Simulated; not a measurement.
Zn3N2 (anti-bixbyite, space group No. 206), PBE (plane waves, PAW), all energies at zero smearing, with the estimated change up to a 700 eV cutoff added, with one set of potentials and settings (totals compare only within such a set). Cell of 40 atoms (24 Zn, 16 N): -85795.782 eV.

```tsv
element	reference phase	E (eV/atom)
Zn	C2/m, 3 atoms in the cell	-3319.0295
N	Pa-3, 8 atoms in the cell	-384.0325
```

Formation energy per atom, worked out: (-85795.782 − 24×(-3319.0295) − 16×(-384.0325))/40 = 0.136 eV/atom (13 kJ per mol of atoms), at 0 K, without zero-point energy or fitted corrections.

Measured, for comparison: ΔH_f (eV/atom) -0.05 [room temperature; 298 K; as given in Rico Friedrich, Stefano Curtarolo, The Journal of Chemical Physics (2024), arXiv:2310.18187] against 0.14. The calculation is for a static lattice.

Space group Ia-3 (anti-bixbyite). Symmetry was held in the PBE relaxation. The references are the lowest solids computed at this level, not always the standard phases (solids in place of the gases).

Potentials: the later of the program's two PAW sets.
